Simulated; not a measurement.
**Si2+ (quartet): PBE0, B3LYP over a scan of the distance Si1–Si2, cc-pVDZ**

Aim: run Si2+ (quartet) with these functionals over a scan of the distance Si1–Si2, and hold them against the top wave-function level at the same points.

Computed with an electronic-structure code, Gaussian basis. Level: cc-pVDZ, all electrons in the functionals.

To be run: PBE0, B3LYP, at 1.821 Å; 2.054 Å; 2.273 Å; 2.555 Å; 2.824 Å; 3.177 Å; 3.679 Å; 4.299 Å; 5.072 Å; 6.171 Å; 7.771 Å.

22 further runs of the same task are left out: 17 that didn't finish, 5 set aside as unsound or not needed.

## Step 1: The system

The geometry derives from a PBE0/def2-TZVP stationary point (not a proven minimum). One bond is set to the value named and the two fragments are kept rigid.

2 atoms, charge 1, spin multiplicity 4.

Atoms are counted from 1 here; the program's logs count them from 0.

Bond lengths: Si1–Si2 2.273 Å.

Geometry (Å):

```
Si    0.0000    0.0000    0.0000
Si    0.0000    0.0000    2.2726
```

No dispersion term is added. B3LYP takes the VWN-RPA correlation.

The geometry shown and the zero of energy belong to the point 2.273 Å. The yardstick, FCI, and other wave-function levels (R restricted, U unrestricted, valence and pair active spaces) come from earlier runs.

## Step 2: PBE0, 1.821 Å

in.yaml

```yaml
crystal:
  periodic: [false, false, false]
  atoms:
    - {symbol: Si, position_ang: [0.000000, 0.000000, 0.000000]}
    - {symbol: Si, position_ang: [0.000000, 0.000000, 1.821000]}
basis:
  gaussian: {orbitals: cc-pVDZ}
total_charge: 1
magnetization: {spin_polarized: true, initial_magnetization: 3}
hamiltonian: {xc: {name: PBE0}}
output: {orbitals: {seedname: orbitals}}
```

Command:

```sh
$ dft run in.yaml --threads 1 --pin off --events-out ev --progress --plain --max-ram 2393MiB
```

Output:

```text
Functional definition: PBE0
  name "PBE0"
  cite "Adamo & Barone, J. Chem. Phys. 110, 6158 (1999) doi:10.1063/1.478522"
  cite "Perdew, Burke & Ernzerhof, Phys. Rev. Lett. 77, 3865 (1996) doi:10.1103/PhysRevLett.77.3865"
  parent pbe
  parameter a = 0.25
  parameter kappa = 0.804
  parameter beta = 0.06672455060314922
  exchange = (1 - a)*pbe_x(kappa = kappa, mu = beta*pi^2/3) + a*exact_x
  correlation = pbe_c(beta = beta)
370 factors; integrals over basis functions are off by at most 1.2e-3 eV
mean field evaluation 1: about -15733.6441 eV, gradient 9.1e0 eV
mean field evaluation 2: about -15734.2009 eV, gradient 4.9e0 eV
mean field evaluation 4: about -15734.4195 eV, gradient 1.6e-1 eV
mean field evaluation 8: about -15734.5205 eV, gradient 1.3e-2 eV
mean field evaluation 16: about -15734.5205 eV, gradient 3.6e-6 eV
mean field -15734.52046605 eV, -578.2329618865 hartree, gradient 3.6e-6 eV, S^2 3.750544; 0 other end points of the search recorded, 0 dependent functions left out
reference -15734.52048576 eV, -578.2329626105 hartree; 15, 12 occupied and 21, 24 virtual orbitals, 370 factors
Total energy: -15734.52048576 eV, -578.2329626105 hartree
```

Run time: 0.84 s. Hardware: 1 thread of Arm Neoverse V2, shared host.

From the report: ⟨S²⟩ of the determinant 3.751 (pure quartet: 3.75).

## Step 3: PBE0, 2.054 Å

in.yaml

```yaml
crystal:
  periodic: [false, false, false]
  atoms:
    - {symbol: Si, position_ang: [0.000000, 0.000000, 0.000000]}
    - {symbol: Si, position_ang: [0.000000, 0.000000, 2.054000]}
basis:
  gaussian: {orbitals: cc-pVDZ}
total_charge: 1
magnetization: {spin_polarized: true, initial_magnetization: 3}
hamiltonian: {xc: {name: PBE0}}
output: {forces: true, orbitals: {seedname: orbitals}}
```

Same command.

Output, shortened:

```text
Functional definition: PBE0
  name "PBE0"
  cite "Adamo & Barone, J. Chem. Phys. 110, 6158 (1999) doi:10.1063/1.478522"
  cite "Perdew, Burke & Ernzerhof, Phys. Rev. Lett. 77, 3865 (1996) doi:10.1103/PhysRevLett.77.3865"
  parent pbe
[...]
370 factors; integrals over basis functions are off by at most 9.8e-4 eV
[...]
mean field -15736.55141712 eV, -578.3075979615 hartree, gradient 2.4e-5 eV, S^2 3.750770; 0 other end points of the search recorded, 0 dependent functions left out
[...]
reference -15736.55143783 eV, -578.3075987226 hartree; 15, 12 occupied and 21, 24 virtual orbitals, 370 factors
Total energy: -15736.55143783 eV, -578.3075987226 hartree
Atom 0 at     0.000000     0.000000     0.000000 Å, force     0.000000     0.000000    -4.340329 eV/Å
Atom 1 at     0.000000     0.000000     2.054000 Å, force    -0.000000    -0.000000     4.340329 eV/Å
Dipole moment:     0.000000     0.000000     0.000000 e Å
```

It took 0.93 s on 1 thread of Arm Neoverse V2, shared host.

From the report: ⟨S²⟩ of the determinant 3.751 (pure quartet: 3.75).

## Step 4: PBE0, 2.273 Å

in.yaml

```yaml
crystal:
  periodic: [false, false, false]
  atoms:
    - {symbol: Si, position_ang: [0.000000, 0.000000, 0.000000]}
    - {symbol: Si, position_ang: [0.000000, 0.000000, 2.272600]}
basis:
  gaussian: {orbitals: cc-pVDZ}
total_charge: 1
magnetization: {spin_polarized: true, initial_magnetization: 3}
hamiltonian: {xc: {name: PBE0}}
output: {orbitals: {seedname: orbitals}}
```

Launched as before.

Output:

```text
Functional definition: PBE0
  name "PBE0"
  cite "Adamo & Barone, J. Chem. Phys. 110, 6158 (1999) doi:10.1063/1.478522"
  cite "Perdew, Burke & Ernzerhof, Phys. Rev. Lett. 77, 3865 (1996) doi:10.1103/PhysRevLett.77.3865"
  parent pbe
  parameter a = 0.25
  parameter kappa = 0.804
  parameter beta = 0.06672455060314922
  exchange = (1 - a)*pbe_x(kappa = kappa, mu = beta*pi^2/3) + a*exact_x
  correlation = pbe_c(beta = beta)
370 factors; integrals over basis functions are off by at most 9.4e-4 eV
mean field evaluation 1: about -15736.3352 eV, gradient 7.6e0 eV
mean field evaluation 2: about -15736.7002 eV, gradient 4.7e0 eV
mean field evaluation 4: about -15736.9230 eV, gradient 2.1e-1 eV
mean field evaluation 8: about -15736.9826 eV, gradient 1.6e-2 eV
mean field evaluation 16: about -15736.9826 eV, gradient 2.5e-5 eV
mean field -15736.98264149 eV, -578.3234451648 hartree, gradient 2.5e-5 eV, S^2 3.751087; 0 other end points of the search recorded, 0 dependent functions left out
reference -15736.98266322 eV, -578.3234459633 hartree; 15, 12 occupied and 21, 24 virtual orbitals, 370 factors
Total energy: -15736.98266322 eV, -578.3234459633 hartree
```

Run time: 0.78 s. Hardware: 1 thread of Arm Neoverse V2, shared host.

From the report: ⟨S²⟩ of the determinant 3.751 (pure quartet: 3.75).

## Step 5: PBE0, 2.555 Å

in.yaml: that of step 4 with these lines changed.

```diff
@@ -4,3 +4,3 @@
     - {symbol: Si, position_ang: [0.000000, 0.000000, 0.000000]}
-    - {symbol: Si, position_ang: [0.000000, 0.000000, 2.272600]}
+    - {symbol: Si, position_ang: [0.000000, 0.000000, 2.555000]}
 basis:
```

Same command.

Output:

```text
Functional definition: PBE0
  name "PBE0"
  cite "Adamo & Barone, J. Chem. Phys. 110, 6158 (1999) doi:10.1063/1.478522"
  cite "Perdew, Burke & Ernzerhof, Phys. Rev. Lett. 77, 3865 (1996) doi:10.1103/PhysRevLett.77.3865"
  parent pbe
  parameter a = 0.25
  parameter kappa = 0.804
  parameter beta = 0.06672455060314922
  exchange = (1 - a)*pbe_x(kappa = kappa, mu = beta*pi^2/3) + a*exact_x
  correlation = pbe_c(beta = beta)
370 factors; integrals over basis functions are off by at most 1.3e-3 eV
mean field evaluation 1: about -15736.2223 eV, gradient 6.4e0 eV
mean field evaluation 2: about -15736.4859 eV, gradient 4.1e0 eV
mean field evaluation 4: about -15736.6606 eV, gradient 2.3e-1 eV
mean field evaluation 8: about -15736.7002 eV, gradient 1.5e-2 eV
mean field evaluation 16: about -15735.9381 eV, gradient 2.8e0 eV
mean field -15736.70020294 eV, -578.3130657397 hartree, gradient 8.7e-6 eV, S^2 3.751456; 1 other end points of the search recorded, 0 dependent functions left out
reference -15736.70022607 eV, -578.3130665897 hartree; 15, 12 occupied and 21, 24 virtual orbitals, 370 factors
Total energy: -15736.70022607 eV, -578.3130665897 hartree
```

Wall time 0.84 s (1 thread of Arm Neoverse V2, shared host).

From the report: ⟨S²⟩ of the determinant 3.751 (pure quartet: 3.75).

From 2.273 Å: +6.5 kcal/mol.

## Step 6: PBE0, 2.824 Å

in.yaml

```yaml
crystal:
  periodic: [false, false, false]
  atoms:
    - {symbol: Si, position_ang: [0.000000, 0.000000, 0.000000]}
    - {symbol: Si, position_ang: [0.000000, 0.000000, 2.824000]}
basis:
  gaussian: {orbitals: cc-pVDZ}
total_charge: 1
magnetization: {spin_polarized: true, initial_magnetization: 3}
hamiltonian: {xc: {name: PBE0}}
output: {forces: true, orbitals: {seedname: orbitals}}
```

Same command.

Output, shortened:

```text
Functional definition: PBE0
  name "PBE0"
  cite "Adamo & Barone, J. Chem. Phys. 110, 6158 (1999) doi:10.1063/1.478522"
  cite "Perdew, Burke & Ernzerhof, Phys. Rev. Lett. 77, 3865 (1996) doi:10.1103/PhysRevLett.77.3865"
  parent pbe
[...]
370 factors; integrals over basis functions are off by at most 1.2e-3 eV
[...]
mean field -15736.15870778 eV, -578.2931661594 hartree, gradient 9.5e-6 eV, S^2 3.751582; 1 other end points of the search recorded, 0 dependent functions left out
[...]
reference -15736.15873223 eV, -578.2931670579 hartree; 15, 12 occupied and 21, 24 virtual orbitals, 370 factors
Total energy: -15736.15873223 eV, -578.2931670579 hartree
Atom 0 at     0.000000     0.000000     0.000000 Å, force     0.000000    -0.000000     2.120265 eV/Å
Atom 1 at     0.000000     0.000000     2.824000 Å, force    -0.000000     0.000000    -2.120265 eV/Å
Dipole moment:    -0.000000    -0.000000     0.000000 e Å
```

Wall time 1.2 s (1 thread of Arm Neoverse V2, shared host).

From the report: ⟨S²⟩ of the determinant 3.752 (pure quartet: 3.75).

From 2.273 Å: +19.0 kcal/mol.

## Step 7: PBE0, 3.177 Å

in.yaml: that of step 6 with these lines changed.

```diff
@@ -4,3 +4,3 @@
     - {symbol: Si, position_ang: [0.000000, 0.000000, 0.000000]}
-    - {symbol: Si, position_ang: [0.000000, 0.000000, 2.824000]}
+    - {symbol: Si, position_ang: [0.000000, 0.000000, 3.177000]}
 basis:
```

Same command.

Output, shortened:

```text
Functional definition: PBE0
  name "PBE0"
  cite "Adamo & Barone, J. Chem. Phys. 110, 6158 (1999) doi:10.1063/1.478522"
  cite "Perdew, Burke & Ernzerhof, Phys. Rev. Lett. 77, 3865 (1996) doi:10.1103/PhysRevLett.77.3865"
  parent pbe
[...]
370 factors; integrals over basis functions are off by at most 1.1e-3 eV
[...]
mean field -15735.50480085 eV, -578.2691355232 hartree, gradient 1.4e-5 eV, S^2 3.755406; 8 other end points of the search recorded, 0 dependent functions left out
[...]
reference -15735.50482573 eV, -578.2691364372 hartree; 15, 12 occupied and 21, 24 virtual orbitals, 370 factors
Total energy: -15735.50482573 eV, -578.2691364372 hartree
Atom 0 at     0.000000     0.000000     0.000000 Å, force     0.000000    -0.000000     1.401926 eV/Å
Atom 1 at     0.000000     0.000000     3.177000 Å, force    -0.000000     0.000000    -1.401926 eV/Å
Dipole moment:    -0.000000     0.000000     0.000000 e Å
```

It took 2.2 s on 1 thread of Arm Neoverse V2, shared host.

From the report: ⟨S²⟩ of the determinant 3.755 (pure quartet: 3.75).

From 2.273 Å: +34.1 kcal/mol.

Orbitals, density, ELF and potential are computed afterwards from the orbital file.

Frontier orbitals at PBE0/cc-pVDZ (alpha spin), with the share of their density that lies nearest to each atom:

| orbital | energy (eV) | lies on |
| --- | --- | --- |
| HOMO-1 | -11.48 | Si1, Si2 about 50 % each |
| HOMO | -11.48 | Si1, Si2 about 50 % each |
| LUMO | -9.09 | Si1, Si2 about 50 % each |

ELF in a plane through or near 2 of the atoms.

Values, 10 rows by 14 columns:
```
0.00 0.00 0.00 0.01 0.01 0.01 0.01 0.02 0.04 0.09 0.08 0.03 0.00 0.00
0.00 0.00 0.03 0.14 0.18 0.13 0.08 0.12 0.32 0.55 0.58 0.36 0.04 0.00
0.00 0.02 0.17 0.49 0.54 0.41 0.23 0.24 0.62 0.85 0.87 0.72 0.16 0.01
0.00 0.11 0.56 0.83 0.61 0.66 0.55 0.44 0.83 0.82 0.90 0.91 0.40 0.04
0.01 0.23 0.79 0.36 0.60 0.16 0.71 0.60 0.51 0.41 0.19 0.88 0.56 0.07
0.01 0.26 0.82 0.25 0.70 0.41 0.71 0.62 0.27 0.75 0.45 0.83 0.58 0.07
0.01 0.17 0.71 0.68 0.17 0.35 0.67 0.53 0.77 0.25 0.40 0.92 0.50 0.06
0.00 0.05 0.35 0.73 0.72 0.61 0.39 0.34 0.77 0.91 0.94 0.86 0.28 0.02
0.00 0.01 0.10 0.36 0.41 0.30 0.16 0.19 0.52 0.77 0.81 0.61 0.12 0.01
0.00 0.00 0.01 0.04 0.05 0.04 0.03 0.05 0.15 0.28 0.29 0.13 0.01 0.00
```
The map spans 8.4 Å across and 5.2 Å up, centred on the molecule. Atoms in the plane (x, y in Å): Si1 (-1.6, 0.0), Si2 (1.6, 0.0).

On the surface of density 0.002 e/bohr³ the electrostatic potential runs from 4.90 to 7.06 V.

The spin density lies nearest to Si1, Si2 about 50 % each.

## Step 8: PBE0, 3.679 Å

in.yaml: that of step 7 with these lines changed.

```diff
@@ -4,3 +4,3 @@
     - {symbol: Si, position_ang: [0.000000, 0.000000, 0.000000]}
-    - {symbol: Si, position_ang: [0.000000, 0.000000, 3.177000]}
+    - {symbol: Si, position_ang: [0.000000, 0.000000, 3.679000]}
 basis:
```

The command is unchanged.

Output, shortened:

```text
Functional definition: PBE0
  name "PBE0"
  cite "Adamo & Barone, J. Chem. Phys. 110, 6158 (1999) doi:10.1063/1.478522"
  cite "Perdew, Burke & Ernzerhof, Phys. Rev. Lett. 77, 3865 (1996) doi:10.1103/PhysRevLett.77.3865"
  parent pbe
[...]
370 factors; integrals over basis functions are off by at most 5.1e-4 eV
[...]
mean field -15734.99869233 eV, -578.2505363779 hartree, gradient 2.6e-6 eV, S^2 3.757725; 8 other end points of the search recorded, 0 dependent functions left out
[...]
reference -15734.99871838 eV, -578.2505373353 hartree; 15, 12 occupied and 21, 24 virtual orbitals, 370 factors
Total energy: -15734.99871838 eV, -578.2505373353 hartree
Atom 0 at     0.000000     0.000000     0.000000 Å, force     0.000000    -0.000000     0.730791 eV/Å
Atom 1 at     0.000000     0.000000     3.679000 Å, force     0.000000     0.000000    -0.730791 eV/Å
Dipole moment:    -0.000000    -0.000000     0.000000 e Å
```

Wall time 4.2 s (1 thread of Arm Neoverse V2, shared host).

From the report: ⟨S²⟩ of the determinant 3.758 (pure quartet: 3.75).

From 2.273 Å: +45.8 kcal/mol.

The fields below are evaluated on a grid from the run's orbitals.

Frontier orbitals at PBE0/cc-pVDZ (alpha spin), with the share of their density that lies nearest to each atom:

| orbital | energy (eV) | lies on |
| --- | --- | --- |
| HOMO-1 | -11.21 | Si1, Si2 about 50 % each |
| HOMO | -11.21 | Si1, Si2 about 50 % each |
| LUMO | -8.82 | Si1, Si2 about 50 % each |

ELF in a plane through or near 2 of the atoms.

Ten even steps from ' ' (0.00) to '@' (0.96):
```
                                    ........            
                                ..::--====--..          
            ........          ..::==**####**==::..      
        ..::--------::..    ..::==**%%@@@@%%##==::      
        ..--========--::..  ..--++##@@@@@@@@%%++--..    
      ::==++####****++==::..::==##%%@@@@@@@@@@##==::    
    ..--**####**++******==::--++%%@@@@%%@@@@@@%%++::    
    ::++##%%++..  ..**##**--==**%%%%::..::**@@%%**--    
    --**%%%%..--**--==####====##%%++::**--::%%%%**--    
    --**%%##..##%%**::####==++##%%::######::%%%%**--    
    --**%%##..####**::####==++##%%::##++##::%%%%**--    
    --**%%%%..--##----####====##%%==--##==::%%%%**--    
    ::++##%%++::..::**##**--==**%%%%--::--**@@%%**--    
    ..--**####**++******==::--++%%@@%%%%%%@@@@%%++::    
      ::==++####****++==::..::==##%%@@@@@@@@@@##==::    
        ..--==++====--::..  ..--++##@@@@@@@@%%**--..    
        ..::--------::..    ..::==**%%@@@@%%##==::      
            ........          ..::==**####**==::..      
                                ..::--====--..          
                                    ......              
```
The map spans 8.9 Å across and 5.2 Å up, centred on the molecule. Atoms in the plane (x, y in Å): Si1 (-1.8, 0.0), Si2 (1.8, 0.0).

On the surface of density 0.002 e/bohr³ the electrostatic potential runs from 4.50 to 7.40 V.

The spin density lies nearest to Si1, Si2 about 50 % each.

## Step 9: PBE0, 4.299 Å

in.yaml

```yaml
crystal:
  periodic: [false, false, false]
  atoms:
    - {symbol: Si, position_ang: [0.000000, 0.000000, 0.000000]}
    - {symbol: Si, position_ang: [0.000000, 0.000000, 4.299000]}
basis:
  gaussian: {orbitals: cc-pVDZ}
total_charge: 1
magnetization: {spin_polarized: true, initial_magnetization: 3}
hamiltonian: {xc: {name: PBE0}}
output: {orbitals: {seedname: orbitals}}
```

Same command.

Output, shortened:

```text
Functional definition: PBE0
  name "PBE0"
  cite "Adamo & Barone, J. Chem. Phys. 110, 6158 (1999) doi:10.1063/1.478522"
  cite "Perdew, Burke & Ernzerhof, Phys. Rev. Lett. 77, 3865 (1996) doi:10.1103/PhysRevLett.77.3865"
  parent pbe
[...]
370 factors; integrals over basis functions are off by at most 2.0e-4 eV
[...]
mean field -15734.65999608 eV, -578.2380895204 hartree, gradient 8.7e-6 eV, S^2 3.757618; 20 other end points of the search recorded, 0 dependent functions left out
reference -15734.66002335 eV, -578.2380905226 hartree; 15, 12 occupied and 21, 24 virtual orbitals, 370 factors
Total energy: -15734.66002335 eV, -578.2380905226 hartree
```

Run time: 7.5 s. Hardware: 1 thread of Arm Neoverse V2, shared host.

From the report: ⟨S²⟩ of the determinant 3.758 (pure quartet: 3.75).

From 2.273 Å: +53.6 kcal/mol.

## Step 10: PBE0, 5.072 Å

in.yaml: that of step 9 with these lines changed.

```diff
@@ -4,3 +4,3 @@
     - {symbol: Si, position_ang: [0.000000, 0.000000, 0.000000]}
-    - {symbol: Si, position_ang: [0.000000, 0.000000, 4.299000]}
+    - {symbol: Si, position_ang: [0.000000, 0.000000, 5.072000]}
 basis:
```

Same command.

Output, shortened:

```text
Functional definition: PBE0
  name "PBE0"
  cite "Adamo & Barone, J. Chem. Phys. 110, 6158 (1999) doi:10.1063/1.478522"
  cite "Perdew, Burke & Ernzerhof, Phys. Rev. Lett. 77, 3865 (1996) doi:10.1103/PhysRevLett.77.3865"
  parent pbe
[...]
370 factors; integrals over basis functions are off by at most 3.3e-4 eV
[...]
mean field -15734.44995484 eV, -578.2303706473 hartree, gradient 9.0e-6 eV, S^2 3.757313; 12 other end points of the search recorded, 0 dependent functions left out
reference -15734.44998334 eV, -578.2303716945 hartree; 15, 12 occupied and 21, 24 virtual orbitals, 370 factors
Total energy: -15734.44998334 eV, -578.2303716945 hartree
```

Run time: 9 s. Hardware: 1 thread of Arm Neoverse V2, shared host.

From the report: ⟨S²⟩ of the determinant 3.757 (pure quartet: 3.75).

From 2.273 Å: +58.4 kcal/mol.

## Step 11: PBE0, 6.171 Å

in.yaml

```yaml
crystal:
  periodic: [false, false, false]
  atoms:
    - {symbol: Si, position_ang: [0.000000, 0.000000, 0.000000]}
    - {symbol: Si, position_ang: [0.000000, 0.000000, 6.171000]}
basis:
  gaussian: {orbitals: cc-pVDZ}
total_charge: 1
magnetization: {spin_polarized: true, initial_magnetization: 3}
hamiltonian: {xc: {name: PBE0}}
output: {forces: true, orbitals: {seedname: orbitals}}
```

Launched as before.

Output, shortened:

```text
Functional definition: PBE0
  name "PBE0"
  cite "Adamo & Barone, J. Chem. Phys. 110, 6158 (1999) doi:10.1063/1.478522"
  cite "Perdew, Burke & Ernzerhof, Phys. Rev. Lett. 77, 3865 (1996) doi:10.1103/PhysRevLett.77.3865"
  parent pbe
[...]
370 factors; integrals over basis functions are off by at most 2.1e-4 eV
[...]
mean field -15734.37439819 eV, -578.2275939915 hartree, gradient 4.3e-9 eV, S^2 3.757167; 31 other end points of the search recorded, 0 dependent functions left out
[...]
reference -15734.37442934 eV, -578.2275951362 hartree; 15, 12 occupied and 21, 24 virtual orbitals, 370 factors
Total energy: -15734.37442934 eV, -578.2275951362 hartree
Atom 0 at     0.000000     0.000000     0.000000 Å, force    -0.000000    -0.000000     0.007251 eV/Å
Atom 1 at     0.000000     0.000000     6.171000 Å, force     0.000000     0.000000    -0.007251 eV/Å
Dipole moment:    -0.000000    -0.000000    -0.000000 e Å
```

Wall time 20 s (1 thread of Arm Neoverse V2, shared host).

From the report: ⟨S²⟩ of the determinant 3.757 (pure quartet: 3.75).

From 2.273 Å: +60.1 kcal/mol.

[end of part 1 of 2]
